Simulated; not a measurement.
# SiNi2, first-principles data

SiNi₂:
```
SiNi2
1.0
    4.94747     0.00000     0.00000
    0.00000     3.69255     0.00000
    0.00000     0.00000     7.00232
Ni Si
8 4
Direct
  0.54213   0.25000   0.79490
  0.04213   0.25000   0.70510
  0.45787   0.75000   0.20510
  0.95787   0.75000   0.29490
  0.17020   0.25000   0.05994
  0.67020   0.25000   0.44006
  0.82980   0.75000   0.94006
  0.32980   0.75000   0.55994
  0.71119   0.25000   0.11467
  0.21119   0.25000   0.38533
  0.28881   0.75000   0.88533
  0.78881   0.75000   0.61467
```

Space group Pnma (No. 62); conventional cell a = 4.947 Å, b = 3.693 Å, c = 7.002 Å, α = 90.00°, β = 90.00°, γ = 90.00°.

Method: r²SCAN in a plane-wave PAW code. The cell and atoms are relaxed at this level. Other levels are named where they apply.

### Cell and energy

```
Property                                                       Value
-----------------------------------------------------  -------------
Volume per atom                                             10.66 Å³
Density                                                   7.55 g/cm³
Formation energy from the elements (no fitted shifts)  -0.53 eV/atom
```

### Electronic structure

```
Item                                                                         Value
------------------------------------  --------------------------------------------
Electronic character                                             metallic (no gap)
Density of states at the Fermi level  0.49 states/eV per atom (mean over ±0.08 eV)
```

### Magnetism

```
Quantity                                           Value
--------------  ----------------------------------------
Magnetic order  non-magnetic (starting moments vanished)
```

### Mechanics

```
Property                             Result
----------------------------------  -------
Bulk modulus (Birch–Murnaghan fit)  207 GPa
Pressure derivative B′                  5.4
```

### Charges

```
Quantity                               Value
-------------  -----------------------------
Bader charges  Ni -0.37 to -0.18, Si +0.55 e
```

Measured values beside these (the calculation is for a static lattice, so differences also hold thermal and zero-point effects unless the basis says static lattice):

```tsv
quantity	measured	r²SCAN	basis and source
ΔH_f (eV/atom)	-0.52	-0.53	room temperature; 298 K; as given in Amanda Wang, Ryan Kingsbury, Matthew McDermott et al., Scientific Reports (2021), doi:10.1038/s41598-021-94550-5
```

Symmetry was held in the r²SCAN relaxation. The workflow began spin-polarised and lost its moments. The references are the lowest solids computed at this level, not always the standard phases.

Potentials: the later of the program's two PAW sets.
